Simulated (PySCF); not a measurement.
**PF3 (phosphorus trifluoride) at B3LYP/6-31G(d) (spherical functions)**

Aim: the energy change on altering one bond length of PF3 (phosphorus trifluoride) at B3LYP/6-31G* (spherical functions), from 2 runs. The job is set up through a Python script.

Program for the calculation: PySCF 2.14.0.

3 further runs of the same task are left out: 3 set aside as unsound or not needed. Runs told in other sessions of the task aren't counted.

**What was measured.**

NIST CCCBDB quotes, for the gas: dipole moment 1.03 D.

The runs below are set against these values where they give the same quantity.

### Step 1. Starting point

PF3 has 4 atoms, charge 0, and is taken as a singlet. SMILES: `FP(F)F`. The coordinates come from a PBE0-D4/def2-TZVP relaxation.

Bond lengths: F1–P2 1.572 Å, P2–F3 1.572 Å, P2–F4 1.572 Å. Angles: F1–P2–F3 97.6°, F1–P2–F4 97.6°, F3–P2–F4 97.6°.

### Step 2. A single-point energy at B3LYP/6-31G(d) (spherical functions)

The input, input.py:

```python
from pyscf import gto, dft

mol = gto.Mole()
mol.atom = 'F 0.834400 -0.663200 0.874500; P -0.297500 0.314600 0.392300; F -1.061900 -0.696500 -0.536900; F 0.525000 1.045200 -0.730000'
mol.max_memory = 1860
mol.spin = 0
mol.basis = '6-31g*'
mol.verbose = 3
mol.build()

myscf = dft.RKS(mol, xc='b3lyp')
myscf.grids.level = 5
myscf.conv_tol = 1e-10
myscf.kernel()
if not myscf.converged:
    myscf = myscf.newton().run(myscf.mo_coeff, myscf.mo_occ)

energy = myscf.e_tot
print('E = %.10f Eh' % energy)
```

The run is started by

```bash
$ OMP_NUM_THREADS=1 python input.py
```

Output:

```text
converged SCF energy = -640.949426055295
E = -640.9494260553 Eh
```

It took 7.5 s on 1 thread of Arm Neoverse V2, shared host; peak memory 0.32 GiB.

### Step 3. The distorted shape at the same level

The input, input.py:

```python
from pyscf import gto, dft

system = gto.M(
    atom=[
    ('F', (0.423128, -1.028519, 1.435680)),
    ('P', (-0.708772, -0.050719, 0.953480)),
    ('F', (-1.473172, -1.061819, 0.024280)),
    ('F', (0.525000, 1.045200, -0.730000)),
],
    basis='6-31g*',
    verbose=4,
    spin=0,
    max_memory=1860,
)

ks = dft.RKS(system, xc='b3lyp')
ks.conv_tol = 1e-10
ks.grids.level = 5
ks.kernel()
if not ks.converged:
    ks = ks.newton().run(ks.mo_coeff, ks.mo_occ)

energy = ks.e_tot
print(f'total energy: {energy:.8f} hartree')
```

The run is started by

```bash
$ OMP_NUM_THREADS=1 python input.py
```

Output:

```text
PySCF version 2.14.0

[INPUT] num. atoms = 4
[INPUT] num. electrons = 42
[INPUT] charge = 0
[INPUT] spin (= nelec alpha-beta = 2S) = 0
[INPUT] symmetry False subgroup None
[INPUT] Mole.unit = angstrom
[INPUT] Symbol           X                Y                Z      unit          X                Y                Z       unit  Magmom
[INPUT]  1 F      0.423128000000  -1.028519000000   1.435680000000 AA    0.799596035635  -1.943619223912   2.713042002516 Bohr   0.0
[INPUT]  2 P     -0.708772000000  -0.050719000000   0.953480000000 AA   -1.339384964760  -0.095845019312   1.801816065250 Bohr   0.0
[INPUT]  3 F     -1.473172000000  -1.061819000000   0.024280000000 AA   -2.783891614378  -2.006547103860   0.045882550304 Bohr   0.0
[INPUT]  4 F      0.525000000000   1.045200000000  -0.730000000000 AA    0.992106215397   1.975141745395  -1.379500070932 Bohr   0.0

[... 66 lines left out ...]
converged SCF energy = -640.842615445027
total energy: -640.84261545 hartree
```

It took 9 s on 1 thread of Arm Neoverse V2, shared host; peak memory 0.32 GiB.

### Step 4. What came out

At B3LYP/6-31G* (spherical functions):

```
                                                         quantity          value
                                        first shape: total energy  -640.94943 Eh
                                       first shape: dipole moment         0.97 D
                                         first shape: HOMO energy       -8.63 eV
                                         first shape: LUMO energy        0.15 eV
                                       first shape: HOMO–LUMO gap        8.78 eV
                                    distorted shape: total energy  -640.84262 Eh
                                   distorted shape: dipole moment         4.11 D
                                     distorted shape: HOMO energy       -8.04 eV
                                     distorted shape: LUMO energy       -3.38 eV
                                   distorted shape: HOMO–LUMO gap        4.66 eV
energy change with the P2–F4 bond stretched from 1.572 to 2.357 Å       2.906 eV
```

In words: With the P2–F4 bond stretched from 1.572 to 2.357 Å the energy rises by 2.91 eV (280 kJ/mol). The first shape isn't relaxed at this level, so the change isn't measured from a minimum. Mulliken charges (first shape) run from -0.35 on F1 to +1.04 on P2. Experiment gives 1.03 D for the dipole moment (NIST CCCBDB), so the computed value is 0.06 D (6 %) too low.
